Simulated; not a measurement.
A calculation on 1T (CdI2-type) PtSe2 returned lattice constant a 3.675 Å, lattice parameter c 6.054 Å.

For reference: lattice constant a 3.727 Å (measured, temperature not stated, no zero-point or thermal correction; as tabulated in Björkman (2014), arXiv:1406.2436); lattice parameter c 5.074 Å (measured, temperature not stated, zero-point anharmonic expansion removed (computed with revB86b-DF2); no thermal correction; as tabulated in Björkman (2014), arXiv:1406.2436).

Problem. Which level of theory produced these numbers?
A) HSE06
B) r²SCAN0
C) PBE0-D4
D) r²SCANh

Solution. B, r²SCAN0

The others give: HSE06 3.695 Å, 6.560 Å; PBE0-D4 3.713 Å, 4.967 Å; r²SCANh 3.699 Å, 5.938 Å.

Unless a cell is named, each level is at its own relaxed cell (HSE06 25.85, PBE0-D4 19.77, r²SCAN0 23.61, r²SCANh 23.45 Å³/atom).

Caveats: exact exchange on metals is sensitive to the k mesh and can open a false gap (PBE0-D4); the cell comes from a level without a dispersion term, which matters for the spacing of layers, chains or molecules (HSE06, r²SCANh, r²SCAN0); the run warned that the count of filled bands differs between k points (PBE0-D4). The program's density-functional and Hartree–Fock values are scalar-relativistic unless marked +SOC, with PAW data made under PBE.
